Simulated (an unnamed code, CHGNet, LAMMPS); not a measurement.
# How well does each level of theory give the lattice parameter a of cubic perovskite BaSnO3?

Reference value: 4.116 Å (measured, temperature not stated, not corrected to a static lattice; as tabulated in Lee et al. (2017), arXiv:1707.09778).

Problem. What do ionic model pedone2006, CHGNet 0.3.0, LDA, PBE, RPBE, PBE-D4, rVV10, r²SCAN-D4, PBE0 give, and how far is each from the reference?

Solution. 
```
level (code)                                 value (Å)  difference (%)
-------------------------------------------  ---------  --------------
ionic model pedone2006 (rigid ions, LAMMPS)      4.125           +0.22
CHGNet 0.3.0                                     4.188           +1.75
LDA (unnamed code)                                     4.083           -0.80
PBE (unnamed code)                                     4.176           +1.46
RPBE (unnamed code)                                    4.216           +2.43
PBE-D4 (unnamed code)                                  4.150           +0.83
rVV10 (unnamed code)                                   4.189           +1.77
r²SCAN-D4 (unnamed code)                               4.123           +0.17
PBE0 (unnamed code)                                    4.121           +0.12
```

The reference's temperature isn't stated, so close values are not ranked against it. Off by more than 1.25 %, or 1.75 % on the side where a correction would as a rule narrow the miss (bounds picked here): RPBE (+2.43 %), rVV10 (+1.77 %), CHGNet 0.3.0 (+1.75 %), PBE (+1.46 %).

The measured value isn't corrected to a static lattice, so vibrations enter the comparison. A static lattice is as a rule a little smaller than the measured one.  Cutoffs and k meshes differ between the levels. The unnamed code's density-functional and Hartree–Fock values are scalar-relativistic unless marked +SOC, with PAW data made under PBE.

Empirical potentials (ionic model pedone2006) are fitted to chosen data: where that held the value shown, agreement is built in, and what lay outside the fit can be far off. Machine-learned potentials (CHGNet 0.3.0) are trained on DFT data: a solid inside that data is no test of them.

Differences are worked out from the printed values.

The unnamed code is a first-principles code.
